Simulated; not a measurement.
# C₃H₄ClNO: a spread of methods and bases

Aim: run C₃H₄ClNO under a spread of inputs, and see what each costs and gives.

Method: the settings change from run to run; program: unnamed code, Gaussian basis.

### Step 1. The relaxed structure

The structure was relaxed beforehand with PBE0-D4 in a triple-zeta def2 set.

SMILES `ClC1=NCCO1`, 10 atoms, charge 0, spin multiplicity 1.

Atoms are counted from 1 here; the program's logs count them from 0.

Bond lengths: Cl1–C2 1.700 Å, C2–N3 1.257 Å, C2–O6 1.343 Å, N3–C4 1.460 Å, C4–C5 1.542 Å, C4–H7 1.092 Å, C4–H8 1.093 Å, C5–O6 1.442 Å, C5–H9 1.091 Å, C5–H10 1.091 Å. Angles: Cl1–C2–N3 125.2°, Cl1–C2–O6 113.8°, N3–C2–O6 121.0°, C2–N3–C4 105.4°, N3–C4–C5 104.9°, N3–C4–H7 109.7°, N3–C4–H8 109.6°, C5–C4–H7 112.5°, C5–C4–H8 112.6°, H7–C4–H8 107.5°, C4–C5–O6 103.9°, C4–C5–H9 113.7°, C4–C5–H10 113.8°, O6–C5–H9 107.9°, O6–C5–H10 107.9°, H9–C5–H10 109.3°, C2–O6–C5 104.8°.

### Step 2. r2SCAN/def2-TZVPD

This run has multiplicity 3, a grid of angular degree 23, D3(BJ) with three-body dispersion, relativity set to none.

The input, in.yaml:

```yaml
crystal:
  periodic: [false, false, false]
  atoms:
    - {symbol: Cl, position_ang: [-2.417726, -0.577490, 1.790403]}
    - {symbol: C, position_ang: [-1.131140, -0.284975, 0.719069]}
    - {symbol: N, position_ang: [-1.187685, -0.404282, -0.530580]}
    - {symbol: C, position_ang: [0.145406, -0.054081, -1.013143]}
    - {symbol: C, position_ang: [0.946416, 0.300922, 0.255488]}
    - {symbol: O, position_ang: [0.003071, 0.099588, 1.327088]}
    - {symbol: H, position_ang: [0.075916, 0.782438, -1.712299]}
    - {symbol: H, position_ang: [0.573037, -0.900737, -1.555511]}
    - {symbol: H, position_ang: [1.274968, 1.340509, 0.289194]}
    - {symbol: H, position_ang: [1.800737, -0.353192, 0.433291]}
basis:
  gaussian: {orbitals: def2-TZVPD, final_grid: {core_spheres: 8, valence_spheres: 7, degree: 23}}
magnetization: {spin_polarized: true, initial_magnetization: 2}
hamiltonian: {xc: {name: r2SCAN}, dispersion: d3bjatm, pseudopotentials: {relativity: none}}
output: {forces: true}
```

The run is started by

```sh
$ dft run in.yaml --threads 4 --pin off --events-out ev --progress --plain --max-ram 10444MiB
```

What it wrote, cut to the lines that bear on the results:

```text
Functional definition: r2SCAN
  name "r2SCAN"
  cite "Furness, Kaplan, Ning, Perdew & Sun, J. Phys. Chem. Lett. 11, 8208 (2020) doi:10.1021/acs.jpclett.0c02405"
  cite "Furness, Kaplan, Ning, Perdew & Sun, J. Phys. Chem. Lett. 11, 9248 (2020) doi:10.1021/acs.jpclett.0c03077"
  parent r2scan
[...]
1369 factors; their error is unknown
[...]
mean field -19229.09537435 eV, -706.6562210583 hartree, gradient 3.3e-5 eV, S^2 2.012062; 4 other end points of the search recorded, 0 dependent functions left out
[...]
reference -19229.09540295 eV, -706.6562221093 hartree; 28, 26 occupied and 242, 244 virtual orbitals, 1369 factors
Total energy: -19229.15814387 eV, -706.6585277956 hartree
Atom 0 at    -2.417726    -0.577490     1.790403 Å, force    -0.084457    -0.042639    -0.221344 eV/Å
Atom 1 at    -1.131140    -0.284975     0.719069 Å, force    -1.990079     0.275868    10.621684 eV/Å
Atom 2 at    -1.187685    -0.404282    -0.530580 Å, force     0.768779    -0.644278   -10.680172 eV/Å
Atom 3 at     0.145406    -0.054081    -1.013143 Å, force    -0.772362    -0.144919     0.726102 eV/Å
Atom 4 at     0.946416     0.300922     0.255488 Å, force    -0.060244    -0.017155     0.124429 eV/Å
Atom 5 at     0.003071     0.099588     1.327088 Å, force     1.929339     0.556747    -0.159147 eV/Å
Atom 6 at     0.075916     0.782438    -1.712299 Å, force     0.002861     0.107212    -0.198261 eV/Å
Atom 7 at     0.573037    -0.900737    -1.555511 Å, force     0.081848    -0.125868    -0.169086 eV/Å
Atom 8 at     1.274968     1.340509     0.289194 Å, force     0.044079     0.075324    -0.030777 eV/Å
Atom 9 at     1.800737    -0.353192     0.433291 Å, force     0.080237    -0.040293    -0.013428 eV/Å
Dipole moment:     0.752204     0.193080    -0.369464 e Å
```

Wall time 13 s (4 threads of Arm Neoverse V2, shared host).

Largest force 10.810 eV/Å, dipole 4.13 D, ⟨S²⟩ 2.012.

### Step 3. wPBEh/def2-mTZVP

Options: charge +1, multiplicity 2, a grid of angular degree 11, high accuracy.

Edit in.yaml of step 2 so:

```diff
@@ -14,5 +14,7 @@
 basis:
-  gaussian: {orbitals: def2-TZVPD, final_grid: {core_spheres: 8, valence_spheres: 7, degree: 23}}
-magnetization: {spin_polarized: true, initial_magnetization: 2}
-hamiltonian: {xc: {name: r2SCAN}, dispersion: d3bjatm, pseudopotentials: {relativity: none}}
+  gaussian: {orbitals: def2-mTZVP, final_grid: {core_spheres: 5, valence_spheres: 4, degree: 11}}
+total_charge: 1
+magnetization: {spin_polarized: true, initial_magnetization: 1}
+hamiltonian: {xc: {name: wPBEh}}
+accuracy: high
 output: {forces: true}
```

The command is unchanged.

What it wrote, cut to the lines that bear on the results:

```text
Functional definition: wPBEh
  name "wPBEh"
  cite "Heyd, Scuseria & Ernzerhof, J. Chem. Phys. 118, 8207 (2003) doi:10.1063/1.1564060"
  cite "Krukau, Vydrov, Izmaylov & Scuseria, J. Chem. Phys. 125, 224106 (2006) doi:10.1063/1.2404663"
  cite "Heyd & Scuseria, J. Chem. Phys. 120, 7274 (2004) doi:10.1063/1.1668634"
  cite "Ernzerhof & Perdew, J. Chem. Phys. 109, 3313 (1998) doi:10.1063/1.476928"
  cite "Perdew, Burke & Ernzerhof, Phys. Rev. Lett. 77, 3865 (1996) doi:10.1103/PhysRevLett.77.3865"
  parent pbe
[...]
2764 factors; integrals over basis functions are off by at most 4.0e-9 eV
112 factors; integrals over basis functions are off by at most 2.4e-9 eV
[...]
mean field -19217.25847378 eV, -706.2212229856 hartree, gradient 4.3e-8 eV, S^2 0.761971; 2 other end points of the search recorded, 0 dependent functions left out
[...]
Atom 0 at    -2.417726    -0.577490     1.790403 Å, force     0.313776     0.038008    -0.627379 eV/Å
Atom 1 at    -1.131140    -0.284975     0.719069 Å, force    -0.283070     0.384515     5.808471 eV/Å
Atom 2 at    -1.187685    -0.404282    -0.530580 Å, force     1.198372     0.016815    -4.055215 eV/Å
Atom 3 at     0.145406    -0.054081    -1.013143 Å, force    -0.574543    -0.008076     1.360217 eV/Å
Atom 4 at     0.946416     0.300922     0.255488 Å, force     0.062903    -0.071978    -0.537225 eV/Å
Atom 5 at     0.003071     0.099588     1.327088 Å, force    -0.782911    -0.334896    -1.505840 eV/Å
Atom 6 at     0.075916     0.782438    -1.712299 Å, force    -0.081679     0.034799    -0.319120 eV/Å
Atom 7 at     0.573037    -0.900737    -1.555511 Å, force    -0.022089    -0.131110    -0.292596 eV/Å
Atom 8 at     1.274968     1.340509     0.289194 Å, force     0.070862     0.069703     0.077271 eV/Å
Atom 9 at     1.800737    -0.353192     0.433291 Å, force     0.098379     0.002220     0.091417 eV/Å
Dipole moment:     0.779787     0.191818    -0.483383 e Å
```

Wall time 6 s (4 threads of Arm Neoverse V2, shared host); peak memory 0.76 GiB.

Largest force 5.828 eV/Å, ⟨S²⟩ 0.762.

### Step 4. wB97M-V/6-31++G**

Options: charge +1, multiplicity 2.

Edit in.yaml of step 3 so:

```diff
@@ -14,7 +14,6 @@
 basis:
-  gaussian: {orbitals: def2-mTZVP, final_grid: {core_spheres: 5, valence_spheres: 4, degree: 11}}
+  gaussian: {orbitals: "6-31++G**"}
 total_charge: 1
 magnetization: {spin_polarized: true, initial_magnetization: 1}
-hamiltonian: {xc: {name: wPBEh}}
-accuracy: high
+hamiltonian: {xc: {name: wB97M-V}}
 output: {forces: true}
```

Launched as before.

What it wrote:

```text
Functional definition: wB97M-V
  name "wB97M-V"
  cite "Mardirossian & Head-Gordon, J. Chem. Phys. 144, 214110 (2016) doi:10.1063/1.4952647"
  cite "Becke, J. Chem. Phys. 107, 8554 (1997) doi:10.1063/1.475007"
  cite "Vydrov & Van Voorhis, J. Chem. Phys. 133, 244103 (2010) doi:10.1063/1.3521275"
  # Of w^i u^j: cxij and so on, Table III.
  parameter omega = 0.3/bohr
  parameter cx = 0.15
  parameter cx01 = 1.007
  parameter cx10 = 0.259
  parameter css00 = 0.443
  parameter css04 = -1.437
  parameter css10 = -4.535
  parameter css20 = -3.390
  parameter css43 = 4.278
  parameter cos00 = 1.000
  parameter cos10 = 1.358
  parameter cos20 = 2.924
  parameter cos21 = -8.812
  parameter cos60 = -1.390
  parameter cos61 = 9.142
  parameter b = 6.0
  parameter c = 0.01
  gx(w, u) = 1 - cx + cx01*u + cx10*w
  gss(w, u) = css00 + css04*u^4 + css10*w + css20*w^2 + css43*w^4*u^3
  gos(w, u) = cos00 + cos10*w + (cos20 + cos21*u)*w^2 + (cos60 + cos61*u)*w^6
  exchange = spin_sum(e_x_unif_sr(omega)*gx(b97_w, b97_u_x)) + cx*exact_x_sr(omega) + exact_x_lr(omega)
  correlation = spin_sum(e_c_pw_mod_same_spin*gss(b97_w, b97_u_same))
      + integral(e_c_pw_mod_opposite_spin*gos(b97_w_opposite, b97_u_opposite)) + vv10(b, c)
1271 factors; integrals over basis functions are off by at most 1.3e-3 eV
334 factors; integrals over basis functions are off by at most 2.5e-5 eV
mean field evaluation 1: about -19209.8669 eV, gradient 5.0e1 eV
mean field evaluation 2: about -19206.4071 eV, gradient 6.2e1 eV
mean field evaluation 4: about -19221.9357 eV, gradient 6.1e0 eV
mean field evaluation 8: about -19222.3410 eV, gradient 6.3e-1 eV
mean field evaluation 16: about -19222.3600 eV, gradient 2.2e-2 eV
mean field evaluation 32: about -19222.3600 eV, gradient 7.9e-5 eV
mean field -19222.36003199 eV, -706.4087017921 hartree, gradient 3.6e-5 eV, S^2 0.760648; 2 other end points of the search recorded, 0 dependent functions left out
the calculation of the forces begins
reference -19222.36012238 eV, -706.4087051140 hartree; 27, 26 occupied and 115, 116 virtual orbitals, 1271 factors
Total energy: -19222.36012238 eV, -706.4087051140 hartree
Atom 0 at    -2.417726    -0.577490     1.790403 Å, force     0.478849     0.081342    -0.713783 eV/Å
Atom 1 at    -1.131140    -0.284975     0.719069 Å, force    -0.279736     0.451632     6.621561 eV/Å
Atom 2 at    -1.187685    -0.404282    -0.530580 Å, force     0.979176    -0.099014    -4.642238 eV/Å
Atom 3 at     0.145406    -0.054081    -1.013143 Å, force    -0.295146     0.056014     1.175586 eV/Å
Atom 4 at     0.946416     0.300922     0.255488 Å, force     0.330006     0.016815    -0.584662 eV/Å
Atom 5 at     0.003071     0.099588     1.327088 Å, force    -1.081954    -0.420554    -1.430404 eV/Å
Atom 6 at     0.075916     0.782438    -1.712299 Å, force    -0.175323     0.076143    -0.361684 eV/Å
Atom 7 at     0.573037    -0.900737    -1.555511 Å, force    -0.079808    -0.227901    -0.328079 eV/Å
Atom 8 at     1.274968     1.340509     0.289194 Å, force     0.034177     0.118628     0.123025 eV/Å
Atom 9 at     1.800737    -0.353192     0.433291 Å, force     0.089758    -0.053104     0.140678 eV/Å
Dipole moment:     0.800367     0.194259    -0.527262 e Å
```

Run time: 19 s. Hardware: 4 threads of Arm Neoverse V2, shared host; peak memory 0.76 GiB.

Largest force 6.643 eV/Å, ⟨S²⟩ 0.761.

### Step 5. B2GP-PLYP/pcseg-2

Set apart from the defaults: the search for lower states set to off.

Edit in.yaml of step 4 so:

```diff
@@ -14,6 +14,5 @@
 basis:
-  gaussian: {orbitals: "6-31++G**"}
-total_charge: 1
-magnetization: {spin_polarized: true, initial_magnetization: 1}
-hamiltonian: {xc: {name: wB97M-V}}
+  gaussian: {orbitals: pcseg-2}
+hamiltonian: {xc: {name: B2GP-PLYP}}
+scf: {lower_state_search: off}
 output: {forces: true}
```

The command is unchanged.

What it wrote, cut to the lines that bear on the results:

```text
Functional definition: B2GP-PLYP
  name "B2GP-PLYP"
  cite "Karton, Tarnopolsky, Lamère, Schatz & Martin, J. Phys. Chem. A 112, 12868 (2008) doi:10.1021/jp801805p"
  cite "Becke, Phys. Rev. A 38, 3098 (1988) doi:10.1103/PhysRevA.38.3098"
  cite "Lee, Yang & Parr, Phys. Rev. B 37, 785 (1988) doi:10.1103/PhysRevB.37.785"
[...]
1463 factors; integrals over basis functions are off by at most 9.2e-4 eV
[...]
mean field -19214.32532839 eV, -706.1134318810 hartree, gradient 4.4e-6 eV, S^2 0.000000; 0 other end points of the search recorded, 0 dependent functions left out
10 core orbitals not correlated: weight in the atoms' cores, before any rotation towards them, 1.000 or more for the frozen orbitals, at most 0.000 for the correlated occupied ones
reference -19214.32546075 eV, -706.1134367448 hartree; 17, 17 occupied and 213, 213 virtual orbitals, 1463 factors
[...]
Atom 1 at    -1.131140    -0.284975     0.719069 Å, force    -0.140664    -0.035177     0.074326 eV/Å
Atom 2 at    -1.187685    -0.404282    -0.530580 Å, force    -0.134799    -0.050803    -0.148778 eV/Å
Atom 3 at     0.145406    -0.054081    -1.013143 Å, force     0.221467     0.027352    -0.401211 eV/Å
Atom 4 at     0.946416     0.300922     0.255488 Å, force     0.440421     0.132784    -0.050794 eV/Å
Atom 5 at     0.003071     0.099588     1.327088 Å, force     0.054880     0.030297     0.197644 eV/Å
Atom 6 at     0.075916     0.782438    -1.712299 Å, force     0.013708    -0.156285     0.151707 eV/Å
Atom 7 at     0.573037    -0.900737    -1.555511 Å, force    -0.079948     0.162433     0.122206 eV/Å
Atom 8 at     1.274968     1.340509     0.289194 Å, force    -0.075758    -0.208035    -0.012614 eV/Å
Atom 9 at     1.800737    -0.353192     0.433291 Å, force    -0.178904     0.124271    -0.040730 eV/Å
Dipole moment:     0.555293     0.154039    -0.139701 e Å
Checks for a lower state left out: starts, cluster_reference, orbital_swaps, neighbouring_geometries, increment
```

Run time: 13 s. Hardware: 4 threads of Arm Neoverse V2, shared host; peak memory 0.81 GiB.

Largest force 0.463 eV/Å, dipole 2.85 D.

(Continued in part 2 of 2.)
